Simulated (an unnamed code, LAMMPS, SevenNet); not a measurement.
# TO(Γ) frequency of rock-salt BaO: levels of theory against measurement

Reference value: 146 cm⁻¹ (measured, temperature not stated, not corrected to a static lattice; as tabulated in Roshan et al. (2021), arXiv:2110.13857).

```csv
level (code),value (cm⁻¹),cell (Å³/atom)
"ionic model bush1994 (shell model, LAMMPS)",259,20.74
"ionic model lewis1985c (shell model, LAMMPS)",141,21.11
"ionic model pedone2006 (rigid ions, LAMMPS)",272,20.81
SevenNet-l3i5,105,22.09
LDA (unnamed code),…,20.06
PBE (unnamed code),…,21.65
```

Problem. Complete the blanks.

Solution. 
- LDA (unnamed code), value (cm⁻¹): 86
- PBE (unnamed code), value (cm⁻¹): 71

Differences against the reference: ionic model bush1994 +77 %, ionic model lewis1985c -3.4 %, ionic model pedone2006 +86 %, SevenNet-l3i5 -28 %, LDA -41 %, PBE -51 %.

Closest of the ranked levels: ionic model lewis1985c (-3.4 %). Among them ionic model pedone2006 (+86 %) misses by most. Of the ranked levels only ionic model lewis1985c lands within 10 %.

The reference isn't brought to a static lattice, while the calculations are for one, so the differences are not the levels' errors alone.  Each level is taken at its own relaxed cell. The unnamed code's density-functional and Hartree–Fock values are scalar-relativistic unless marked +SOC, with PAW data made under PBE.

Empirical potentials (ionic model bush1994, ionic model lewis1985c, ionic model pedone2006) are fitted to chosen data: where that held the value shown, agreement is built in, and what lay outside the fit can be far off. Machine-learned potentials (SevenNet-l3i5) are trained on DFT data: a solid inside that data is no test of them.

Differences are worked out from the printed values.
